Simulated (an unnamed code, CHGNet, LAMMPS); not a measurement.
# 3C-SiC, elastic constant C44

Reference value: 256 GPa (measured, temperature not stated, no zero-point or thermal correction; as tabulated in Råsander and Moram (2015), arXiv:1505.02379).

**Question.** Put these levels in order of the elastic constant C44 that they give for 3C-SiC, smallest first: CHGNet 0.3.0, PBEsol (unnamed code), Tersoff SiC.tersoff (LAMMPS), Tersoff SiC_1990.tersoff (LAMMPS).

**Answer.** CHGNet 0.3.0 (74.6 GPa), Tersoff SiC_1990.tersoff (209 GPa), PBEsol (243 GPa), Tersoff SiC.tersoff (257 GPa)

Unless a cell is named, each level is at its own relaxed cell (Tersoff SiC.tersoff 10.09, Tersoff SiC_1990.tersoff 9.99, CHGNet 0.3.0 10.49, PBEsol 10.34 Å³/atom).

Differences against the reference: Tersoff SiC.tersoff +0.4 %, Tersoff SiC_1990.tersoff -18.4 %, CHGNet 0.3.0 -71 %, PBEsol -5.1 %.

The reference isn't brought to a static lattice, while the calculations are for one, so the differences are not the levels' errors alone. A static lattice is as a rule stiffer than a warm one, by over a tenth in soft solids.  Each level is taken at its own relaxed cell. The unnamed code's density-functional and Hartree–Fock values are scalar-relativistic unless marked +SOC, with PAW data made under PBE.

Empirical potentials (Tersoff SiC.tersoff, Tersoff SiC_1990.tersoff) are fitted to chosen data: where that held the value shown, agreement is built in, and what lay outside the fit can be far off. Machine-learned potentials (CHGNet 0.3.0) are trained on DFT data: a solid inside that data is no test of them.

Differences are worked out from the printed values.
